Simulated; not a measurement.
# C3H3ClO: a short trajectory

Aim: follow C3H3ClO for 30 steps at constant energy (1500 K) and see how far bonds stretch and how energy moves between motion and potential.

The runs use an electronic-structure code, Gaussian basis; PBE/def2-SVP.

## 1. Structure used throughout

The structure was relaxed beforehand with PBE0-D4 in a triple-zeta def2 set.

SMILES `CC(Cl)=C=O`, 8 atoms, charge 0, spin multiplicity 1.

Atoms are counted from 1 here; the program's logs count them from 0.

Bond lengths: C1–C2 1.489 Å, C1–H6 1.093 Å, C1–H7 1.092 Å, C1–H8 1.093 Å, C2–Cl3 1.733 Å, C2–C4 1.312 Å, C4–O5 1.159 Å. Angles: C2–C1–H6 110.7°, C2–C1–H7 110.4°, C2–C1–H8 110.7°, H6–C1–H7 108.2°, H6–C1–H8 108.4°, H7–C1–H8 108.2°, C1–C2–Cl3 119.4°, C1–C2–C4 124.4°, Cl3–C2–C4 116.2°, C2–C4–O5 179.5°.

## 2. The run

File in.yaml:

```yaml
crystal:
  periodic: [false, false, false]
  atoms:
    - {symbol: C, position_ang: [-0.665150, -0.612864, 0.396421]}
    - {symbol: C, position_ang: [0.519725, 0.212730, 0.031777]}
    - {symbol: Cl, position_ang: [1.919465, 0.189196, 1.053106]}
    - {symbol: C, position_ang: [0.590732, 0.978444, -1.031429]}
    - {symbol: O, position_ang: [0.644233, 1.652136, -1.973146]}
    - {symbol: H, position_ang: [-1.058451, -0.315794, 1.372310]}
    - {symbol: H, position_ang: [-1.458002, -0.488309, -0.343604]}
    - {symbol: H, position_ang: [-0.400252, -1.672738, 0.438766]}
basis:
  gaussian: {orbitals: def2-SVP}
hamiltonian: {xc: {name: PBE}}
md: {timestep: 1 fs, n_steps: 30, ensemble: nve, temperature: 1500, initial_velocities: maxwell_boltzmann, seed: 150}
```

The run is started by

```bash
$ dft run in.yaml --threads 2 --pin off --events-out ev --progress --plain --max-ram 4352MiB
```

What it wrote:

```text
Functional definition: PBE
  name "PBE"
  cite "Perdew, Burke & Ernzerhof, Phys. Rev. Lett. 77, 3865 (1996) doi:10.1103/PhysRevLett.77.3865"
  parent pbe
  parameter kappa = 0.804
  parameter beta = 0.06672455060314922
  exchange = pbe_x(kappa = kappa, mu = beta*pi^2/3)
  correlation = pbe_c(beta = beta)
986 factors; their error is unknown
mean field evaluation 1: about -17701.2272 eV, gradient 5.8e1 eV
mean field evaluation 2: about -17690.0868 eV, gradient 8.8e1 eV
mean field evaluation 4: about -17709.1821 eV, gradient 8.7e0 eV
mean field evaluation 8: about -17709.3283 eV, gradient 1.7e-1 eV
mean field evaluation 16: about -17709.2803 eV, gradient 4.5e-4 eV
mean field -17709.28031957 eV, -650.8040479628 hartree, gradient 1.5e-5 eV, S^2 0.000000; 0 other end points of the search recorded, 0 dependent functions left out
the calculation of the forces begins
reference -17709.28034536 eV, -650.8040489107 hartree; 23, 23 occupied and 66, 66 virtual orbitals, 986 factors
md step     0: t =     0.00 fs  T =  1500.0 K  F+E_penalty+E_count = -17709.28031957 eV  E_kin = 1.163340 eV  conserved = -17708.11697958 eV  (28 SCF iters)
these checks for a lower state are left out or cut short: starts, cluster_reference, orbital_swaps, neighbouring_geometries, increment
986 factors; their error is unknown
mean field -17709.14828979 eV, -650.7991959580 hartree, gradient 1.2e-5 eV, S^2 0.000000; 0 other end points of the search recorded, 0 dependent functions left out
the calculation of the forces begins
reference -17709.14831544 eV, -650.7991969004 hartree; 23, 23 occupied and 66, 66 virtual orbitals, 986 factors
md step     1: t =     1.00 fs  T =  1336.9 K  F+E_penalty+E_count = -17709.14828979 eV  E_kin = 1.036811 eV  conserved = -17708.11147856 eV  (30 SCF iters)
these checks for a lower state are left out or cut short: starts, cluster_reference, orbital_swaps, neighbouring_geometries, increment
986 factors; their error is unknown
mean field evaluation 32: about -17708.9718 eV, gradient 9.4e-6 eV
mean field -17708.97181297 eV, -650.7927105543 hartree, gradient 9.4e-6 eV, S^2 0.000000; 0 other end points of the search recorded, 0 dependent functions left out
the calculation of the forces begins
reference -17708.97183840 eV, -650.7927114891 hartree; 23, 23 occupied and 66, 66 virtual orbitals, 986 factors
md step     2: t =     2.00 fs  T =  1120.7 K  F+E_penalty+E_count = -17708.97181297 eV  E_kin = 0.869150 eV  conserved = -17708.10266317 eV  (31 SCF iters)
[... from here on, the SCF cycles and remarks between the steps are left out ...]
md step     3: t =     3.00 fs  T =   994.1 K  F+E_penalty+E_count = -17708.87583125 eV  E_kin = 0.771003 eV  conserved = -17708.10482833 eV  (31 SCF iters)
md step     4: t =     4.00 fs  T =   941.8 K  F+E_penalty+E_count = -17708.83943338 eV  E_kin = 0.730457 eV  conserved = -17708.10897630 eV  (31 SCF iters)
md step     5: t =     5.00 fs  T =   893.7 K  F+E_penalty+E_count = -17708.80036748 eV  E_kin = 0.693134 eV  conserved = -17708.10723397 eV  (31 SCF iters)
md step     6: t =     6.00 fs  T =   860.0 K  F+E_penalty+E_count = -17708.77179668 eV  E_kin = 0.666986 eV  conserved = -17708.10481054 eV  (31 SCF iters)
md step     7: t =     7.00 fs  T =   878.2 K  F+E_penalty+E_count = -17708.78560477 eV  E_kin = 0.681101 eV  conserved = -17708.10450401 eV  (30 SCF iters)
md step     8: t =     8.00 fs  T =   955.3 K  F+E_penalty+E_count = -17708.84652216 eV  E_kin = 0.740909 eV  conserved = -17708.10561329 eV  (31 SCF iters)
md step     9: t =     9.00 fs  T =  1069.1 K  F+E_penalty+E_count = -17708.93662680 eV  E_kin = 0.829134 eV  conserved = -17708.10749247 eV  (32 SCF iters)
md step    10: t =    10.00 fs  T =  1178.4 K  F+E_penalty+E_count = -17709.02431827 eV  E_kin = 0.913888 eV  conserved = -17708.11043031 eV  (32 SCF iters)
md step    11: t =    11.00 fs  T =  1224.1 K  F+E_penalty+E_count = -17709.06317646 eV  E_kin = 0.949362 eV  conserved = -17708.11381465 eV  (32 SCF iters)
md step    12: t =    12.00 fs  T =  1155.1 K  F+E_penalty+E_count = -17709.00860991 eV  E_kin = 0.895845 eV  conserved = -17708.11276450 eV  (32 SCF iters)
md step    13: t =    13.00 fs  T =  1009.4 K  F+E_penalty+E_count = -17708.88766441 eV  E_kin = 0.782829 eV  conserved = -17708.10483538 eV  (33 SCF iters)
md step    14: t =    14.00 fs  T =   914.9 K  F+E_penalty+E_count = -17708.81245688 eV  E_kin = 0.709526 eV  conserved = -17708.10293127 eV  (32 SCF iters)
md step    15: t =    15.00 fs  T =   903.2 K  F+E_penalty+E_count = -17708.80976637 eV  E_kin = 0.700502 eV  conserved = -17708.10926404 eV  (32 SCF iters)
md step    16: t =    16.00 fs  T =   880.9 K  F+E_penalty+E_count = -17708.79356194 eV  E_kin = 0.683204 eV  conserved = -17708.11035793 eV  (33 SCF iters)
md step    17: t =    17.00 fs  T =   814.2 K  F+E_penalty+E_count = -17708.73801444 eV  E_kin = 0.631476 eV  conserved = -17708.10653815 eV  (30 SCF iters)
md step    18: t =    18.00 fs  T =   759.5 K  F+E_penalty+E_count = -17708.69248755 eV  E_kin = 0.589032 eV  conserved = -17708.10345512 eV  (33 SCF iters)
md step    19: t =    19.00 fs  T =   773.9 K  F+E_penalty+E_count = -17708.70313678 eV  E_kin = 0.600192 eV  conserved = -17708.10294495 eV  (32 SCF iters)
md step    20: t =    20.00 fs  T =   868.0 K  F+E_penalty+E_count = -17708.77812318 eV  E_kin = 0.673193 eV  conserved = -17708.10492986 eV  (33 SCF iters)
md step    21: t =    21.00 fs  T =  1000.1 K  F+E_penalty+E_count = -17708.88503763 eV  E_kin = 0.775634 eV  conserved = -17708.10940340 eV  (33 SCF iters)
md step    22: t =    22.00 fs  T =  1082.1 K  F+E_penalty+E_count = -17708.95414360 eV  E_kin = 0.839258 eV  conserved = -17708.11488589 eV  (33 SCF iters)
md step    23: t =    23.00 fs  T =  1025.1 K  F+E_penalty+E_count = -17708.90997888 eV  E_kin = 0.795043 eV  conserved = -17708.11493586 eV  (33 SCF iters)
md step    24: t =    24.00 fs  T =   850.6 K  F+E_penalty+E_count = -17708.76562941 eV  E_kin = 0.659667 eV  conserved = -17708.10596229 eV  (30 SCF iters)
md step    25: t =    25.00 fs  T =   705.4 K  F+E_penalty+E_count = -17708.64982296 eV  E_kin = 0.547086 eV  conserved = -17708.10273713 eV  (31 SCF iters)
md step    26: t =    26.00 fs  T =   645.8 K  F+E_penalty+E_count = -17708.60979227 eV  E_kin = 0.500876 eV  conserved = -17708.10891645 eV  (31 SCF iters)
md step    27: t =    27.00 fs  T =   584.4 K  F+E_penalty+E_count = -17708.56317531 eV  E_kin = 0.453207 eV  conserved = -17708.10996870 eV  (31 SCF iters)
md step    28: t =    28.00 fs  T =   484.9 K  F+E_penalty+E_count = -17708.48258671 eV  E_kin = 0.376098 eV  conserved = -17708.10648915 eV  (32 SCF iters)
md step    29: t =    29.00 fs  T =   395.9 K  F+E_penalty+E_count = -17708.41094677 eV  E_kin = 0.307024 eV  conserved = -17708.10392314 eV  (31 SCF iters)
these checks for a lower state are left out or cut short: starts, cluster_reference, orbital_swaps, neighbouring_geometries, increment
986 factors; their error is unknown
mean field -17708.38686615 eV, -650.7712141554 hartree, gradient 2.0e-5 eV, S^2 0.000000; 0 other end points of the search recorded, 0 dependent functions left out
the calculation of the forces begins
reference -17708.38689223 eV, -650.7712151138 hartree; 23, 23 occupied and 66, 66 virtual orbitals, 986 factors
986 factors; their error is unknown
mean field evaluation 256: about -17708.1679 eV, gradient 1.1e1 eV
mean field -17708.38686615 eV, -650.7712141554 hartree, gradient 2.1e-5 eV, S^2 0.000000; 1 other end points of the search recorded, 0 dependent functions left out
the calculation of the forces begins
reference -17708.38689223 eV, -650.7712151138 hartree; 23, 23 occupied and 66, 66 virtual orbitals, 986 factors
md step    30: t =    30.00 fs  T =   365.8 K  F+E_penalty+E_count = -17708.38686615 eV  E_kin = 0.283671 eV  conserved = -17708.10319496 eV  (31 SCF iters)
Total energy: -17708.38689223 eV, -650.7712151138 hartree
Atom 0 at    -0.689769    -0.806868     0.720233 Å, force    -0.096067     2.119299    -0.075905 eV/Å
Atom 1 at     0.352473     0.118639    -0.133685 Å, force    -0.613557    -1.884728     3.584288 eV/Å
Atom 2 at     1.856759     0.243141     0.936815 Å, force    -0.240632     0.095753    -0.538451 eV/Å
Atom 3 at     0.546820     0.991556    -1.107854 Å, force    -0.187446    -0.470482     0.818209 eV/Å
Atom 4 at     0.952740     1.777259    -1.870946 Å, force    -0.101651     0.624534    -1.101457 eV/Å
Atom 5 at    -1.124055    -0.342048     1.758312 Å, force     0.866013    -0.150152    -2.416359 eV/Å
Atom 6 at    -1.546379    -1.078826     0.046364 Å, force     0.367906    -0.194984     0.517109 eV/Å
Atom 7 at    -0.128095    -1.662493     1.154257 Å, force     0.005434    -0.139241    -0.787435 eV/Å
Dipole moment:    -0.359753    -0.215667     0.111422 e Å
```

It took 33 s on 2 threads of Arm Neoverse V2, shared host.

## 3. The trajectory

Every 2 steps, with energies from the start:

```csv
time (fs),T (K),potential (meV),conserved (meV),C1–C2 (Å)
0.0,1500,0.0,0.00,1.489
2.0,1121,308.5,14.32,1.507
4.0,942,440.9,8.00,1.511
6.0,860,508.5,12.17,1.500
8.0,955,433.8,11.37,1.478
10.0,1178,256.0,6.55,1.454
12.0,1155,271.7,4.21,1.436
14.0,915,467.9,14.05,1.431
16.0,881,486.8,6.62,1.442
18.0,759,587.8,13.52,1.470
20.0,868,502.2,12.05,1.510
22.0,1082,326.2,2.09,1.554
24.0,851,514.7,11.02,1.594
26.0,646,670.5,8.06,1.621
28.0,485,797.7,10.49,1.634
30.0,366,893.5,13.78,1.635
```

Positions (Å) and forces (eV/Å) at 30.0 fs:

```xyz
8

C    -0.690   -0.807    0.720   -0.096    2.119   -0.076
C     0.352    0.119   -0.134   -0.614   -1.885    3.584
Cl    1.857    0.243    0.937   -0.241    0.096   -0.538
C     0.547    0.992   -1.108   -0.187   -0.470    0.818
O     0.953    1.777   -1.871   -0.102    0.625   -1.101
H    -1.124   -0.342    1.758    0.866   -0.150   -2.416
H    -1.546   -1.079    0.046    0.368   -0.195    0.517
H    -0.128   -1.662    1.154    0.005   -0.139   -0.787
```

## 4. What came out

| quantity | value |
| --- | --- |
| length | 30 steps of 1.0 fs |
| temperature, first and last frame | 1500, 366 K |
| temperature, second half | mean 759 K, from 366 to 1082 K |
| swing of the potential | 893 meV |
| largest change of the conserved energy | 14.32 meV |
| range of C1–C2 | 1.431 to 1.636 Å |

What this shows: The temperature starts at 1500 K and ranges from 366 to 1500 K; in so small a system it swings widely. The conserved energy moves by 14.32 meV, 1.6 % of the potential's swing, so the step is short enough for this stretch. C1–C2 swings most, by 0.20 Å; no bond breaks. A run of 30 fs gives no averages.
